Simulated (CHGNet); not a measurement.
Spinel ZnGa2O4

Computed with the machine-learned potential CHGNet-r²SCAN (trained on r²SCAN data).

Cell (relaxed at this level):

ZnGa₂O₄ is modelled in the cubic space group Fd-3m, origin choice 1 (No. 227), the spinel structure, Pearson symbol cF56. Lattice parameters: a = b = c = 8.3484 Å, α = β = γ = 90.00°. Zn on 8a has 4 O at 1.976 Å (tetrahedral). Ga on 16d sees 6 O at 1.994 Å (octahedral). O on 32e has 1 Zn at 1.976 Å and 3 Ga at 1.994 Å. (Neighbours: up to the widest gap in distance over summed covalent radii, below 1.35, at either atom; cation-cation and far metal-metal contacts left out.)
(The calculation used a cell of 14 atoms; values per cell refer to that cell.)

```yaml
lattice_constant_a: 8.348 Å
equilibrium_volume_per_atom: 10.39 Å³/atom
```

Measured, for comparison: lattice constant a 8.336 Å, equilibrium volume per atom 10.34 Å³/atom (temperature not stated, not corrected to a static lattice; as tabulated in Errandonea et al. (2009), arXiv:1005.0264). Computed (rounded) less measured: lattice constant a +0.1 %, equilibrium volume per atom +0.5 %.

A machine-learned potential is trained on density-functional data: it inherits that level's misses and adds fitting errors of its own.
